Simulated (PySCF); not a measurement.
# One shape, several levels: SiO (SMILES O=[Si])

Aim: a comparison of 6 runs (B2PLYP/STO-6G, UPBE0/STO-6G, UMP2/STO-6G, CCSDT/STO-6G, NEVPT2(10,8)/STO-6G, CCSD(T)/STO-6G) of SiO. The job is set up through a Python script.

The results are computed with PySCF 2.14.0.

24 further runs of the same task are left out: 13 that didn't finish, 11 set aside as unsound or not needed.

**What is known from experiment.**

The adiabatic ionisation energy of gaseous SiO is estimated as $11.59 \pm 0.01$ eV from 1+1 REMPI of a laser-ablated plume in a Paul trap, allowing for a lowering of the threshold by the trap field of at most about 17 meV [1]. An earlier photoelectron value, quoted in the same work, is $11.61 \pm 0.01$ eV [1]. The two agree within their uncertainties, though the photoelectron value is reported to disagree with an earlier fit to a Rydberg series [1].

The $A\,^1\Pi \leftarrow X\,^1\Sigma^+$ absorption of SiO in solid neon is a vibrational progression that starts at about 235 nm at 6 K [2] and extends to shorter wavelengths. A very weak progression from laser-vaporised $\mathrm{Mg_2SiO_4}$, also in neon, originates at 234 nm at 6.3 K [3]. In the gas, REMPI places the (5,0) band at 213.977 nm and the (6,0) band at 210.47 nm [1]. These are origins and single vibronic bands, not vertical excitation energies.

The Si–O stretching fundamental in solid neon lies at 1228 $\mathrm{cm^{-1}}$ at 6.3 K [3]; a second study, at 6.5 K, finds 1228.5 $\mathrm{cm^{-1}}$ in one experiment and 1228.0 $\mathrm{cm^{-1}}$ in the others [4]. Anharmonicity puts the harmonic wavenumber of the free molecule roughly 12 $\mathrm{cm^{-1}}$ above its fundamental.

Sources

[1] "IP determination and 1+1 REMPI spectrum of SiO at 210-220 nm with implications for SiO$^{+}$ ion trap loading" (2017, arXiv:1710.08905)
[2] "Formation of silicon oxide grains at low temperature" (2013, arXiv:1312.5517)
[3] "Cold condensation of dust in the ISM" (2015, arXiv:1502.00388)
[4] "Separate silicate and carbonaceous solids formed from mixed atomic and molecular species diffusing in neon ice" (2020, arXiv:2002.10728)

This is context; the session makes no direct comparison.

## (1) The system as given

The species is SiO (2 atoms), meant as a singlet with charge 0. SMILES: `O=[Si]`. The O1–Si2 distance was set to 1.811 Å, away from the relaxed value.

Bond lengths: O1–Si2 1.811 Å.

## (2) The energy at B2PLYP/STO-6G (run 1)

run.py

```python
from pyscf import gto, dft, mp

mol = gto.M(
    atom='''
O     -1.695090     0.612475    -0.857202
Si     1.210748    -0.437472     0.612271
''',
    basis='sto-6g',
    max_memory=1860,
    charge=0,
    verbose=3,
    unit='bohr',
)

myscf = dft.RKS(mol, xc='0.53*HF + 0.47*B88, 0.73*LYP')
myscf.grids.level = 5
myscf.conv_tol = 1e-10
myscf.kernel()
if not myscf.converged:
    myscf = myscf.newton().run(myscf.mo_coeff, myscf.mo_occ)

pt = mp.MP2(myscf, frozen=6).run()
e_tot = myscf.e_tot + 0.27 * pt.e_corr
print('PT2 part  %.8f' % (0.27 * pt.e_corr))
print(f'total energy: {e_tot:.8f} hartree')
```

Run with:

```bash
$ OMP_NUM_THREADS=1 python run.py
```

The log of the run:

```text
converged SCF energy = -362.942048583002
E(RMP2) = -363.27519580192  E_corr = -0.333147218918066
E(SCS-RMP2) = -363.257100589384  E_corr = -0.315052006381889
PT2 part  -0.08994975
total energy: -363.03199833 hartree
```

Wall time 1.9 s (1 thread of Intel Xeon Platinum 8488C (Sapphire Rapids), shared host); peak memory 0.17 GiB.

## (3) A single-point energy at UPBE0/STO-6G (run 2)

run.py

```python
from pyscf import gto, dft

system = gto.M(
    atom='O -0.897003 0.324108 -0.453612; Si 0.640700 -0.231500 0.324000',
    verbose=3,
    charge=0,
    basis='sto-6g',
    max_memory=1860,
)

myscf = dft.UKS(system, xc='pbe0')
myscf.conv_tol = 1e-10
myscf.grids.level = 5
myscf.kernel()
if not myscf.converged:
    myscf = myscf.newton().run(myscf.mo_coeff, myscf.mo_occ)
for _ in range(3):
    mo, _, stable, _ = myscf.stability(return_status=True)
    if stable:
        break
    myscf.kernel(myscf.make_rdm1(mo, myscf.mo_occ))

e_final = myscf.e_tot
print(f'total energy: {e_final:.8f} hartree')
```

Run with:

```bash
$ OMP_NUM_THREADS=1 python run.py
```

The log of the run:

```text
converged SCF energy = -363.038051229634  <S^2> = 0.1101968  2S+1 = 1.200328
<class 'pyscf.dft.uks.UKS'> wavefunction is stable in the internal stability analysis
total energy: -363.03805123 hartree
```

Run time: 5.7 s. Hardware: 1 thread of Intel Xeon Platinum 8488C (Sapphire Rapids), shared host; peak memory 0.28 GiB.

Run 3 isn't shown in full; the table further down has it.

## (4) The energy at CCSDT/STO-6G (run 4)

input.py

```python
from pyscf import gto, scf, cc

system = gto.M(
    atom='O -0.897003 0.324108 -0.453612; Si 0.640700 -0.231500 0.324000',
    verbose=3,
    max_memory=1860,
    basis='sto-6g',
)

mf = scf.RHF(system)
mf.conv_tol = 1e-10
mf.kernel()
if not mf.converged:
    mf = mf.newton().run(mf.mo_coeff, mf.mo_occ)

mycc = cc.CCSDT(mf, frozen=6)
mycc.kernel()
energy = mycc.e_tot
print('E = %.10f Eh' % energy)
```

Run with:

```bash
$ OMP_NUM_THREADS=1 python input.py
```

The log of the run:

```text
converged SCF energy = -362.288408004013
_make_eris_incore_RCCSDT

WARN: A large `blksize` is being used, which may cause large memory consumption
      for storing contraction intermediates. If memory is sufficient, consider using
      `pyscf.cc.rccsdt_highm.RCCSDT` instead.

WARN: A large `blksize_oovv` is being used, which may cause large memory consumption
      for storing contraction intermediates. If memory is sufficient, consider using
      `pyscf.cc.rccsdt_highm.RCCSDT` instead.

WARN: A large `blksize_oooo` is being used, which may cause large memory consumption
      for storing contraction intermediates. If memory is sufficient, consider using
      `pyscf.cc.rccsdt_highm.RCCSDT` instead.

RCCSDT converged
E(RCCSDT) = -362.4884299285804   E_corr = -0.2000219245675684
E_corr(same-spin) = -0.0436677716178531
E_corr(oppo-spin) = -0.156354152949715
E = -362.4884299286 Eh
```

It took 0.8 s on 1 thread of Intel Xeon Platinum 8488C (Sapphire Rapids), shared host; peak memory 0.1 GiB.

Run 5 isn't shown in full; the table further down has it.

## (5) A single-point energy at CCSD(T)/STO-6G (run 6)

input.xyz

```xyz
2
OSi
O     -0.897003     0.324108    -0.453612
Si     0.640700    -0.231500     0.324000
```

run.py

```python
from pyscf import gto, cc

molecule = gto.Mole()
molecule.atom = 'input.xyz'
molecule.verbose = 4
molecule.max_memory = 1860
molecule.basis = 'sto-6g'
molecule.build()

calc0 = molecule.RHF()
calc0.conv_tol = 1e-10
calc0.kernel()
if not calc0.converged:
    calc0 = calc0.newton().run(calc0.mo_coeff, calc0.mo_occ)

mycc = cc.CCSD(calc0, frozen=6)
mycc.kernel()
e_t = mycc.ccsd_t()
etot = mycc.e_tot + e_t
print('E = %.10f Eh' % etot)
```

Run with:

```bash
$ OMP_NUM_THREADS=1 python run.py
```

The log of the run:

```text
PySCF version 2.14.0

[INPUT] num. atoms = 2
[INPUT] num. electrons = 22
[INPUT] charge = 0
[INPUT] spin (= nelec alpha-beta = 2S) = 0
[INPUT] symmetry False subgroup None
[INPUT] Mole.unit = angstrom
[INPUT] Symbol           X                Y                Z      unit          X                Y                Z       unit  Magmom
[INPUT]  1 O     -0.897003000000   0.324108000000  -0.453612000000 AA   -1.695090002913   0.612475354781  -0.857202446816 Bohr   0.0
[INPUT]  2 Si     0.640700000000  -0.231500000000   0.324000000000 AA    1.210747528009  -0.437471597837   0.612271264359 Bohr   0.0

nuclear repulsion = 32.7356195190775
number of shells = 8
number of NR pGTOs = 84
number of NR cGTOs = 14
basis = sto-6g
ecp = {}

[... 39 lines left out ...]
converged SCF energy = -362.288408004013
[... 12 lines left out ...]
Init t2, MP2 energy = -362.478972438634  E_corr(MP2) -0.190564434621031
[... 14 lines left out ...]
CCSD converged
[... 2 lines left out ...]
E = -362.4910001212 Eh
```

Run time: 0.81 s. Hardware: 1 thread of Intel Xeon Platinum 8488C (Sapphire Rapids), shared host; peak memory 0.12 GiB.

## (6) The series

```
run                level  frozen core orbitals  follow instability  energy (Eh)  dipole moment (D) of the reference  HOMO energy (eV)  LUMO energy (eV)  wall time
  1        B2PLYP/STO-6G                     6                   –  -363.031998                                2.22             -4.39              3.87      1.9 s
  2         UPBE0/STO-6G                     –                 yes  -363.038051                                1.75             -3.16              2.39      5.7 s
  3          UMP2/STO-6G                     6                 yes  -362.404853                                1.45             -5.15              6.39     0.84 s
  4         CCSDT/STO-6G                     6                   –  -362.488430                                2.87             -6.13              6.31      0.8 s
  5  NEVPT2(10,8)/STO-6G                     –                   –  -362.489072                                2.87             -6.13              6.31      1.7 s
  6       CCSD(T)/STO-6G                     6                   –  -362.491000                                2.87             -6.13              6.31     0.81 s
```

## (7) What came out

```
                                          quantity          value
                               run 6: total energy  -362.49100 Eh
       run 6: dipole moment (Hartree–Fock density)         2.87 D
        run 6: HOMO energy (Hartree–Fock orbitals)       -6.13 eV
        run 6: LUMO energy (Hartree–Fock orbitals)        6.31 eV
      run 6: HOMO–LUMO gap (Hartree–Fock orbitals)       12.44 eV
run 6: correlation energy (6 core orbitals frozen)     -202.6 mEh
                             run 6: (T) correction     -40.35 mEh
                              run 6: T1 diagnostic          0.083
```

What this shows: Totals of different functionals can't be ranked against each other. In run 6 the T1 diagnostic is large, so a single reference may not serve. In runs 1, 2, 3, 4, 5, 6 the basis is minimal, so the values are rough. Spin contamination of the reference: run 3 ⟨S²⟩ = 0.89, run 2 ⟨S²⟩ = 0.11. Where it is this large, the reference is a mixture of spin states, and values that rest on it are in doubt. All runs together took 12 s, the longest 5.7 s.
